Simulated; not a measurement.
Here is the system:

Ge:
```cif
data_Ge2
_chemical_formula_sum 'Ge2'
_space_group_name_H-M_alt 'P 1'
_space_group_IT_number 1
_cell_length_a 4.01317
_cell_length_b 4.01317
_cell_length_c 4.01317
_cell_angle_alpha 60.000
_cell_angle_beta 60.000
_cell_angle_gamma 60.000
loop_
_space_group_symop_operation_xyz
  'x, y, z'
loop_
_atom_site_label
_atom_site_type_symbol
_atom_site_fract_x
_atom_site_fract_y
_atom_site_fract_z
_atom_site_occupancy
Ge1 Ge 0.00000 0.00000 0.00000 1
Ge2 Ge 0.25000 0.25000 0.25000 1
```

This is the PBEsol-relaxed structure.

### Question
All from DFT-PBEsol with PAW potentials, unless another level is named. Predict the highest zone-centre frequency.

### Answer
282 cm⁻¹.

### Question
Predict the Debye temperature from the elastic constants.

### Answer
348 K.

### Question
And the elastic constants (relaxed ions, GPa)?

### Answer
C11 = 114, C12 = 43.8, C44 = 58.0.

Space group Fd-3m (diamond). Symmetry was held in the PBEsol relaxation. The measured gap is 0.79 eV (static lattice; measured zero-point renormalisation of 52 meV added back; as given in Anna Miglio, Véronique Brousseau-Couture, Emile Godbout et al., npj Computational Materials (2020), arXiv:2011.12765), which this level misses. As this level gives no gap, shear constants depend on the k-mesh and smearing (Fermi–Dirac, 0.1 eV here). As this level gives no gap, phonon frequencies hold no LO–TO term and depend on the k-mesh and smearing (Fermi–Dirac, 0.1 eV here).

Potentials: the earlier of the program's two PAW sets. The files were generated under PBE; for other functionals the program regenerates the frozen cores, and for LDA and PBEsol the local potential too.
